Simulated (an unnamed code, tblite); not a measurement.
# The cluster RuCl₃: which spin state is lowest

Is the doublet the ground state of the cluster RuCl₃? Other spin states are computed and compared level by level.

Method: as each input shows; program: unnamed code, Gaussian basis.

Levels to be run: quartet, relaxed (GFN1-xTB, GFN2-xTB, PBE0-D4/def2-TZVP, PBE-D4/def2-TZVP, r2SCAN-D4/def2-TZVP, B2PLYP/def2-TZVP, PBE-QIDH/def2-TZVP, ωB97X-V/def2-TZVP, r2SCAN0-D4/def2-TZVP, LDA/def2-TZVP, PBE+5HF/def2-TZVP, PBE+10HF/def2-TZVP, PBE+15HF/def2-TZVP, PBE+35HF/def2-TZVP, PBE+50HF/def2-TZVP, CCSD(T)/def2-TZVP, RPA/def2-TZVP); the doublet's energies come from earlier runs.

6 further runs of the same task are left out: 2 for a known fault of the program, 4 set aside as unsound or not needed.

### 1 The structure

The doublet was relaxed beforehand with r2SCAN-D4/def2-SVP. At that level it is the lowest of the isomers that a small search found.

4 atoms, charge 0, spin multiplicity 2.

Atoms are counted from 1 here; the program's logs count them from 0.

Bond lengths: Ru1–Cl2 2.220 Å, Ru1–Cl3 2.221 Å, Ru1–Cl4 2.220 Å. Angles: Cl2–Ru1–Cl3 119.2°, Cl2–Ru1–Cl4 119.2°, Cl3–Ru1–Cl4 119.7°.

Ru takes a core potential in the def2 sets. No spin-orbit coupling is included.

### 2 Relaxing the quartet

Contents of in.yaml:

```yaml
crystal:
  periodic: [false, false, false]
  atoms:
    - {symbol: Ru, position_ang: [-0.095858, 0.089915, 0.021632]}
    - {symbol: Cl, position_ang: [-1.471394, -1.614619, -0.338181]}
    - {symbol: Cl, position_ang: [0.754591, 1.181770, -1.714838]}
    - {symbol: Cl, position_ang: [0.812661, 0.342935, 2.031387]}
basis:
  gaussian: {orbitals: def2-SVP}
magnetization: {spin_polarized: true, initial_magnetization: 3}
hamiltonian: {xc: r2scan, dispersion: d4}
scf: {omitted_lower_state_checks: [starts]}
output: {orbitals: {seedname: orbitals}}
relax: {f_tol: 0.02, max_steps: 100}
```

Launch:

```console
> dft run in.yaml --threads 4 --pin off --events-out ev --progress --plain --max-ram 3916MiB
```

The log of the run:

```text
Functional definition: r2SCAN
  name "r2SCAN"
  cite "Furness, Kaplan, Ning, Perdew & Sun, J. Phys. Chem. Lett. 11, 8208 (2020) doi:10.1021/acs.jpclett.0c02405"
  cite "Furness, Kaplan, Ning, Perdew & Sun, J. Phys. Chem. Lett. 11, 9248 (2020) doi:10.1021/acs.jpclett.0c03077"
  parent r2scan
  parameter k0 = 0.174
  parameter k1 = 0.065
  parameter a1 = 4.9479
  exchange = r2scan_x(k0 = k0, k1 = k1, a1 = a1)
  correlation = r2scan_c
these checks for a lower state are left out or cut short: starts
884 factors; their error is unknown
mean field evaluation 1: about -40134.4678 eV, gradient 3.0e1 eV
mean field evaluation 2: about -40087.2644 eV, gradient 9.7e1 eV
mean field evaluation 4: about -40139.1186 eV, gradient 2.7e0 eV
mean field evaluation 8: about -40139.1565 eV, gradient 1.1e-1 eV
mean field evaluation 16: about -40139.1132 eV, gradient 5.5e-3 eV
mean field evaluation 32: about -40139.1132 eV, gradient 7.8e-5 eV
mean field -40139.11321882 eV, -1475.0852035233 hartree, gradient 3.9e-8 eV, S^2 3.774763; 0 other end points of the search recorded, 0 dependent functions left out
the calculation of the forces begins
reference -40139.11324235 eV, -1475.0852043883 hartree; 35, 32 occupied and 50, 53 virtual orbitals, 884 factors
relax step   1: F+E_penalty+E_count = -40139.14878034 eV  Δ(F+E_penalty+E_count) = +0.000e0 eV  max|allowed force component| = 4.580e-1 eV/Å  Δτ_max = 0.0000 Å  (169 SCF iters, accepted)
these checks for a lower state are left out or cut short: starts, cluster_reference, orbital_swaps, neighbouring_geometries, increment
884 factors; their error is unknown
mean field -40139.31291724 eV, -1475.0925423050 hartree, gradient 4.3e-6 eV, S^2 3.772893; 0 other end points of the search recorded, 0 dependent functions left out
the calculation of the forces begins
reference -40139.31294088 eV, -1475.0925431739 hartree; 35, 32 occupied and 50, 53 virtual orbitals, 884 factors
relax step   2: F+E_penalty+E_count = -40139.34829381 eV  Δ(F+E_penalty+E_count) = -1.995e-1 eV  max|allowed force component| = 5.149e-1 eV/Å  Δτ_max = 0.1950 Å  (74 SCF iters, accepted)
these checks for a lower state are left out or cut short: starts, cluster_reference, orbital_swaps, neighbouring_geometries, increment
884 factors; their error is unknown
mean field evaluation 64: about -40139.4039 eV, gradient 9.5e-2 eV
mean field -40139.40412569 eV, -1475.0958941540 hartree, gradient 8.2e-7 eV, S^2 3.770318; 0 other end points of the search recorded, 0 dependent functions left out
the calculation of the forces begins
reference -40139.40414942 eV, -1475.0958950258 hartree; 35, 32 occupied and 50, 53 virtual orbitals, 884 factors
relax step   3: F+E_penalty+E_count = -40139.43951664 eV  Δ(F+E_penalty+E_count) = -9.122e-2 eV  max|allowed force component| = 4.026e-1 eV/Å  Δτ_max = 0.1952 Å  (117 SCF iters, accepted)
these checks for a lower state are left out or cut short: starts, cluster_reference, orbital_swaps, neighbouring_geometries, increment
884 factors; their error is unknown
mean field -40139.41534180 eV, -1475.0963063382 hartree, gradient 6.1e-6 eV, S^2 3.769387; 0 other end points of the search recorded, 0 dependent functions left out
the calculation of the forces begins
reference -40139.41536558 eV, -1475.0963072122 hartree; 35, 32 occupied and 50, 53 virtual orbitals, 884 factors
relax step   4: F+E_penalty+E_count = -40139.45086857 eV  Δ(F+E_penalty+E_count) = -1.135e-2 eV  max|allowed force component| = 8.367e-2 eV/Å  Δτ_max = 0.0257 Å  (62 SCF iters, accepted)
these checks for a lower state are left out or cut short: starts, cluster_reference, orbital_swaps, neighbouring_geometries, increment
884 factors; their error is unknown
mean field evaluation 96: about -40139.4157 eV, gradient 2.4e-5 eV
mean field -40139.41570786 eV, -1475.0963197905 hartree, gradient 5.1e-7 eV, S^2 3.769101; 0 other end points of the search recorded, 0 dependent functions left out
the calculation of the forces begins
reference -40139.41573166 eV, -1475.0963206653 hartree; 35, 32 occupied and 50, 53 virtual orbitals, 884 factors
relax step   5: F+E_penalty+E_count = -40139.45127830 eV  Δ(F+E_penalty+E_count) = -4.097e-4 eV  max|allowed force component| = 2.885e-2 eV/Å  Δτ_max = 0.0216 Å  (109 SCF iters, accepted)
these checks for a lower state are left out or cut short: starts, cluster_reference, orbital_swaps, neighbouring_geometries, increment
884 factors; their error is unknown
mean field -40139.41595574 eV, -1475.0963289003 hartree, gradient 3.8e-7 eV, S^2 3.769150; 0 other end points of the search recorded, 0 dependent functions left out
the calculation of the forces begins
reference -40139.41597954 eV, -1475.0963297749 hartree; 35, 32 occupied and 50, 53 virtual orbitals, 884 factors
relax step   6: F+E_penalty+E_count = -40139.45151819 eV  Δ(F+E_penalty+E_count) = -2.399e-4 eV  max|allowed force component| = 2.825e-3 eV/Å  Δτ_max = 0.0109 Å  (108 SCF iters, accepted)
these checks for a lower state are left out or cut short: starts
884 factors; their error is unknown
mean field -40139.41595574 eV, -1475.0963289003 hartree, gradient 3.8e-7 eV, S^2 3.769150; 0 other end points of the search recorded, 0 dependent functions left out
the calculation of the forces begins
reference -40139.41597954 eV, -1475.0963297749 hartree; 35, 32 occupied and 50, 53 virtual orbitals, 884 factors
Total energy: -40139.45154199 eV, -1475.0976366708 hartree
Atom 0 at     0.178665     0.191754     0.040347 Å, force    -0.001555    -0.000276    -0.000307 eV/Å
Atom 1 at    -1.297979    -1.395674    -0.293571 Å, force    -0.000779    -0.001126    -0.000183 eV/Å
Atom 2 at     0.527626     1.074600    -1.979235 Å, force     0.001129     0.001281    -0.002335 eV/Å
Atom 3 at     0.591689     0.129321     2.232459 Å, force     0.001205     0.000121     0.002825 eV/Å
Dipole moment:     0.087513     0.093910     0.019765 e Å
Checks for a lower state left out: starts
```

It took 2.1 min on 4 threads of Arm Neoverse N1, shared host.

The steps of the relaxation:

| step | energy from step 1 (eV) | largest force component (eV/Å) |
| --- | --- | --- |
| 1 | 0.0000 | 0.4580 |
| 2 | -0.1995 | 0.5149 |
| 3 | -0.2907 | 0.4026 |
| 4 | -0.3021 | 0.0837 |
| 5 | -0.3025 | 0.0289 |
| 6 | -0.3027 | 0.0028 |

Distances of close pairs at the start and the end, largest changes first:

| bond | before (Å) | after (Å) | change (Å) |
| --- | --- | --- | --- |
| Ru1–Cl2 | 2.220 | 2.194 | -0.026 |
| Ru1–Cl4 | 2.220 | 2.232 | +0.012 |
| Ru1–Cl3 | 2.221 | 2.232 | +0.011 |

### 3 Quartet, first pass, PBE0-D4/def2-SVP

start.molden holds the orbitals of an earlier run on this state, given as this run's starting guess.

Contents of in.yaml:

```yaml
crystal:
  periodic: [false, false, false]
  atoms:
    - {symbol: Ru, position_ang: [0.178665, 0.191754, 0.040347]}
    - {symbol: Cl, position_ang: [-1.297979, -1.395674, -0.293571]}
    - {symbol: Cl, position_ang: [0.527626, 1.074600, -1.979235]}
    - {symbol: Cl, position_ang: [0.591689, 0.129321, 2.232459]}
basis:
  gaussian: {orbitals: def2-SVP, initial_orbitals: start.molden}
magnetization: {spin_polarized: true, initial_magnetization: 3}
hamiltonian: {xc: pbe0, dispersion: d4}
output: {orbitals: {seedname: orbitals}}
```

Launched as before.

The log of the run:

```text
Functional definition: PBE0
  name "PBE0"
  cite "Adamo & Barone, J. Chem. Phys. 110, 6158 (1999) doi:10.1063/1.478522"
  cite "Perdew, Burke & Ernzerhof, Phys. Rev. Lett. 77, 3865 (1996) doi:10.1103/PhysRevLett.77.3865"
  parent pbe
  parameter a = 0.25
  parameter kappa = 0.804
  parameter beta = 0.06672455060314922
  exchange = (1 - a)*pbe_x(kappa = kappa, mu = beta*pi^2/3) + a*exact_x
  correlation = pbe_c(beta = beta)
806 factors; integrals over basis functions are off by at most 3.4e-4 eV
mean field evaluation 1: about -40127.2563 eV, gradient 3.1e0 eV
mean field evaluation 2: about -40127.3048 eV, gradient 8.5e-2 eV
mean field evaluation 4: about -40127.4727 eV, gradient 2.0e-3 eV
mean field evaluation 8: about -40127.4727 eV, gradient 5.1e-5 eV
mean field evaluation 16: about -40127.1712 eV, gradient 3.7e0 eV
mean field evaluation 32: about -40127.4727 eV, gradient 2.7e-3 eV
mean field evaluation 64: about -40126.5978 eV, gradient 5.6e0 eV
mean field -40127.47269693 eV, -1474.6574222343 hartree, gradient 3.3e-6 eV, S^2 3.770742; 7 other end points of the search recorded, 0 dependent functions left out
reference -40127.47273502 eV, -1474.6574236341 hartree; 35, 32 occupied and 50, 53 virtual orbitals, 806 factors
Total energy: -40127.61306089 eV, -1474.6625805148 hartree
```

Wall time 12 s (4 threads of Arm Neoverse N1, shared host).

Report: HOMO -7.91 eV, LUMO -4.83 eV (over both spins); ⟨S²⟩ 3.771 (pure: 3.75).

### 4 Quartet, GFN1-xTB

Tight binding, by tblite at 300 K electronic temperature and without a spin-polarisation term:

```python
tblite.interface.Calculator('GFN1-xTB', numbers, positions, charge=0, uhf=3).singlepoint()
```

Energy -438.1471 eV.

### 5 Quartet, GFN2-xTB

Tight binding, by tblite at 300 K electronic temperature and without a spin-polarisation term:

```python
tblite.interface.Calculator('GFN2-xTB', numbers, positions, charge=0, uhf=3).singlepoint()
```

Energy -458.9688 eV.

### 6 Quartet, PBE0-D4/def2-TZVP

Edit in.yaml of step 3 so:

```diff
@@ -8,5 +8,6 @@
 basis:
-  gaussian: {orbitals: def2-SVP, initial_orbitals: start.molden}
+  gaussian: {orbitals: def2-TZVP, initial_orbitals: start.molden}
 magnetization: {spin_polarized: true, initial_magnetization: 3}
 hamiltonian: {xc: pbe0, dispersion: d4}
+scf: {omitted_lower_state_checks: [starts]}
 output: {orbitals: {seedname: orbitals}}
```

Same command.

The log of the run:

```text
Functional definition: PBE0
  name "PBE0"
  cite "Adamo & Barone, J. Chem. Phys. 110, 6158 (1999) doi:10.1063/1.478522"
  cite "Perdew, Burke & Ernzerhof, Phys. Rev. Lett. 77, 3865 (1996) doi:10.1103/PhysRevLett.77.3865"
  parent pbe
  parameter a = 0.25
  parameter kappa = 0.804
  parameter beta = 0.06672455060314922
  exchange = (1 - a)*pbe_x(kappa = kappa, mu = beta*pi^2/3) + a*exact_x
  correlation = pbe_c(beta = beta)
these checks for a lower state are left out or cut short: starts
1182 factors; their error is unknown
mean field evaluation 1: about -40138.7389 eV, gradient 1.2e2 eV
mean field evaluation 2: about -40140.9548 eV, gradient 3.2e0 eV
mean field evaluation 4: about -40141.1403 eV, gradient 1.0e-1 eV
mean field evaluation 8: about -40141.1404 eV, gradient 2.6e-5 eV
mean field -40141.14036817 eV, -1475.1596998882 hartree, gradient 4.8e-6 eV, S^2 3.772630; 0 other end points of the search recorded, 0 dependent functions left out
reference -40141.14040292 eV, -1475.1597011650 hartree; 35, 32 occupied and 116, 119 virtual orbitals, 1182 factors
Total energy: -40141.28072879 eV, -1475.1648580457 hartree
Checks for a lower state left out: starts
```

Run time: 16 s. Hardware: 4 threads of Arm Neoverse N1, shared host; peak memory 0.79 GiB.

Report: HOMO -7.98 eV, LUMO -4.89 eV (over both spins); ⟨S²⟩ 3.773 (pure: 3.75).

### 7 Quartet, PBE-D4/def2-TZVP

Edit in.yaml of step 6 so:

```diff
@@ -10,3 +10,3 @@
 magnetization: {spin_polarized: true, initial_magnetization: 3}
-hamiltonian: {xc: pbe0, dispersion: d4}
+hamiltonian: {xc: pbe, dispersion: d4}
 scf: {omitted_lower_state_checks: [starts]}
```

Same command.

The log of the run:

```text
Functional definition: PBE
  name "PBE"
  cite "Perdew, Burke & Ernzerhof, Phys. Rev. Lett. 77, 3865 (1996) doi:10.1103/PhysRevLett.77.3865"
  parent pbe
  parameter kappa = 0.804
  parameter beta = 0.06672455060314922
  exchange = pbe_x(kappa = kappa, mu = beta*pi^2/3)
  correlation = pbe_c(beta = beta)
these checks for a lower state are left out or cut short: starts
1122 factors; their error is unknown
mean field evaluation 1: about -40139.4315 eV, gradient 1.0e1 eV
mean field evaluation 2: about -40139.6273 eV, gradient 3.6e-1 eV
mean field evaluation 4: about -40139.6285 eV, gradient 2.9e-2 eV
mean field evaluation 8: about -40139.6285 eV, gradient 2.4e-5 eV
mean field -40139.62854097 eV, -1475.1041412632 hartree, gradient 9.3e-6 eV, S^2 3.762019; 0 other end points of the search recorded, 0 dependent functions left out
reference -40139.62858854 eV, -1475.1041430115 hartree; 35, 32 occupied and 116, 119 virtual orbitals, 1122 factors
Total energy: -40139.79111708 eV, -1475.1101158250 hartree
Checks for a lower state left out: starts
```

Wall time 8.5 s (4 threads of Arm Neoverse N1, shared host).

HOMO -6.11 eV, LUMO -5.52 eV (over both spins); ⟨S²⟩ 3.762 (pure: 3.75).

### 8 Quartet, r2SCAN-D4/def2-TZVP

Edit in.yaml of step 7 so:

```diff
@@ -10,3 +10,3 @@
 magnetization: {spin_polarized: true, initial_magnetization: 3}
-hamiltonian: {xc: pbe, dispersion: d4}
+hamiltonian: {xc: r2scan, dispersion: d4}
 scf: {omitted_lower_state_checks: [starts]}
```

Same command.

The log of the run:

```text
Functional definition: r2SCAN
  name "r2SCAN"
  cite "Furness, Kaplan, Ning, Perdew & Sun, J. Phys. Chem. Lett. 11, 8208 (2020) doi:10.1021/acs.jpclett.0c02405"
  cite "Furness, Kaplan, Ning, Perdew & Sun, J. Phys. Chem. Lett. 11, 9248 (2020) doi:10.1021/acs.jpclett.0c03077"
  parent r2scan
  parameter k0 = 0.174
  parameter k1 = 0.065
  parameter a1 = 4.9479
  exchange = r2scan_x(k0 = k0, k1 = k1, a1 = a1)
  correlation = r2scan_c
these checks for a lower state are left out or cut short: starts
1122 factors; their error is unknown
mean field evaluation 1: about -40152.8659 eV, gradient 7.6e0 eV
mean field evaluation 2: about -40152.9305 eV, gradient 1.4e-1 eV
mean field evaluation 4: about -40152.9241 eV, gradient 1.3e-3 eV
mean field evaluation 8: about -40152.9241 eV, gradient 4.8e-5 eV
mean field -40152.92412770 eV, -1475.5927450635 hartree, gradient 5.2e-6 eV, S^2 3.771168; 0 other end points of the search recorded, 0 dependent functions left out
reference -40152.92414435 eV, -1475.5927456752 hartree; 35, 32 occupied and 116, 119 virtual orbitals, 1122 factors
Total energy: -40152.95970680 eV, -1475.5940525711 hartree
Checks for a lower state left out: starts
```

Wall time 23 s (4 threads of Arm Neoverse N1, shared host).

From the report: HOMO -6.56 eV, LUMO -5.61 eV (over both spins); ⟨S²⟩ 3.771 (pure: 3.75).

### 9 Quartet, B2PLYP/def2-TZVP

Edit in.yaml of step 8 so:

```diff
@@ -10,4 +10,3 @@
 magnetization: {spin_polarized: true, initial_magnetization: 3}
-hamiltonian: {xc: r2scan, dispersion: d4}
+hamiltonian: {xc: {name: B2PLYP}}
 scf: {omitted_lower_state_checks: [starts]}
-output: {orbitals: {seedname: orbitals}}
```

The command is unchanged.

The log of the run:

```text
Functional definition: B2PLYP
  name "B2PLYP"
  cite "Grimme, J. Chem. Phys. 124, 034108 (2006) doi:10.1063/1.2148954"
  cite "Becke, Phys. Rev. A 38, 3098 (1988) doi:10.1103/PhysRevA.38.3098"
  cite "Lee, Yang & Parr, Phys. Rev. B 37, 785 (1988) doi:10.1103/PhysRevB.37.785"
  parameter a = 0.53
  parameter c = 0.27
  exchange = (1 - a)*b88_x + a*exact_x
  correlation = (1 - c)*lyp_c + c*(mp2_os + mp2_ss)
these checks for a lower state are left out or cut short: starts
997 factors; integrals over basis functions are off by at most 8.0e-4 eV
mean field evaluation 1: about -40129.9566 eV, gradient 9.8e0 eV
mean field evaluation 2: about -40130.1712 eV, gradient 4.2e-1 eV
mean field evaluation 4: about -40130.4511 eV, gradient 1.7e-2 eV
mean field evaluation 8: about -40130.4512 eV, gradient 2.8e-6 eV
mean field -40130.45115195 eV, -1474.7668784374 hartree, gradient 3.7e-8 eV, S^2 3.789794; 0 other end points of the search recorded, 0 dependent functions left out
15 core orbitals not correlated: weight in the atoms' cores, before any rotation towards them, 1.000 or more for the frozen orbitals, at most 0.000 for the correlated occupied ones
reference -40130.45131872 eV, -1474.7668845663 hartree; 20, 17 occupied and 116, 119 virtual orbitals, 997 factors
second order -33.85456667 eV of doubles, -0.00000000 eV of singles
Total energy: -40139.59205173 eV, -1475.1028003082 hartree
Checks for a lower state left out: starts
```

It took 30 s on 4 threads of Arm Neoverse N1, shared host.

From the report: ⟨S²⟩ 3.790 (pure: 3.75).

### 10 Quartet, PBE-QIDH/def2-TZVP

Edit in.yaml of step 9 so:

```diff
@@ -10,3 +10,3 @@
 magnetization: {spin_polarized: true, initial_magnetization: 3}
-hamiltonian: {xc: {name: B2PLYP}}
+hamiltonian: {xc: {name: PBE-QIDH}}
 scf: {omitted_lower_state_checks: [starts]}
```

Same command.

The log of the run:

```text
Functional definition: PBE-QIDH
  name "PBE-QIDH"
  cite "Brémond, Sancho-García, Pérez-Jiménez & Adamo, J. Chem. Phys. 141, 031101 (2014) doi:10.1063/1.4890314"
  cite "Perdew, Burke & Ernzerhof, Phys. Rev. Lett. 77, 3865 (1996) doi:10.1103/PhysRevLett.77.3865"
  parameter a = 3^(-1/3)
  parameter c = 1/3
  exchange = (1 - a)*pbe_x + a*exact_x
  correlation = (1 - c)*pbe_c + c*(mp2_os + mp2_ss)
these checks for a lower state are left out or cut short: starts
997 factors; integrals over basis functions are off by at most 8.0e-4 eV
mean field evaluation 1: about -40119.7419 eV, gradient 1.8e1 eV
mean field evaluation 2: about -40120.2918 eV, gradient 9.3e-1 eV
mean field evaluation 4: about -40120.6853 eV, gradient 8.4e-2 eV
mean field evaluation 8: about -40120.6821 eV, gradient 1.9e0 eV
mean field evaluation 16: about -40120.7258 eV, gradient 1.6e-2 eV
mean field -40120.72595474 eV, -1474.4094840318 hartree, gradient 1.5e-6 eV, S^2 3.798623; 0 other end points of the search recorded, 0 dependent functions left out
15 core orbitals not correlated: weight in the atoms' cores, before any rotation towards them, 1.000 or more for the frozen orbitals, at most 0.000 for the correlated occupied ones
reference -40120.72596824 eV, -1474.4094845282 hartree; 20, 17 occupied and 116, 119 virtual orbitals, 997 factors
second order -30.69364701 eV of doubles, -0.00000000 eV of singles
Total energy: -40130.95718391 eV, -1474.7854747691 hartree
Checks for a lower state left out: starts
```

Wall time 36 s (4 threads of Arm Neoverse N1, shared host).

Report: ⟨S²⟩ 3.799 (pure: 3.75).

### 11 Quartet, ωB97X-V/def2-TZVP

Edit in.yaml of step 10 so:

```diff
@@ -10,3 +10,4 @@
 magnetization: {spin_polarized: true, initial_magnetization: 3}
-hamiltonian: {xc: {name: PBE-QIDH}}
+hamiltonian: {xc: {name: wB97X-V}}
 scf: {omitted_lower_state_checks: [starts]}
+output: {orbitals: {seedname: orbitals}}
```

Launched as before.

The log of the run:

```text
Functional definition: wB97X-V
  name "wB97X-V"
  cite "Mardirossian & Head-Gordon, Phys. Chem. Chem. Phys. 16, 9904 (2014) doi:10.1039/C3CP54374A"
  cite "Becke, J. Chem. Phys. 107, 8554 (1997) doi:10.1063/1.475007"
  cite "Vydrov & Van Voorhis, J. Chem. Phys. 133, 244103 (2010) doi:10.1063/1.3521275"
  parameter omega = 0.3/bohr
  parameter cx = 0.167
  parameter cx1 = 0.603
  parameter cx2 = 1.194
  parameter css0 = 0.556
  parameter css1 = -0.257
  parameter cos0 = 1.219
  parameter cos1 = -1.850
  parameter b = 6.0
  parameter c = 0.01
  exchange = spin_sum(e_x_unif_sr(omega)*poly(b97_u_x, 1 - cx, cx1, cx2)) + cx*exact_x_sr(omega) + exact_x_lr(omega)
  correlation = spin_sum(e_c_pw_same_spin*poly(b97_u_same, css0, css1))
      + integral(e_c_pw_opposite_spin*poly(b97_u_opposite, cos0, cos1)) + vv10(b, c)
these checks for a lower state are left out or cut short: starts
1154 factors; their error is unknown
201 factors; integrals over basis functions are off by at most 3.5e-5 eV
mean field evaluation 1: about -40146.5002 eV, gradient 3.3e0 eV
mean field evaluation 2: about -40146.5819 eV, gradient 1.2e-1 eV
mean field evaluation 4: about -40146.6698 eV, gradient 7.1e-4 eV
mean field evaluation 8: about -40146.6698 eV, gradient 2.3e-5 eV
mean field -40146.66978692 eV, -1475.3629022792 hartree, gradient 6.8e-6 eV, S^2 3.769357; 0 other end points of the search recorded, 0 dependent functions left out
reference -40146.66978479 eV, -1475.3629022007 hartree; 35, 32 occupied and 116, 119 virtual orbitals, 1154 factors
Total energy: -40146.66978479 eV, -1475.3629022007 hartree
Checks for a lower state left out: starts
```

Run time: 48 s. Hardware: 4 threads of Arm Neoverse N1, shared host; peak memory 0.97 GiB.

From the report: HOMO -10.71 eV, LUMO -2.93 eV (over both spins); ⟨S²⟩ 3.769 (pure: 3.75).

(Part 1 of 2 ends here.)
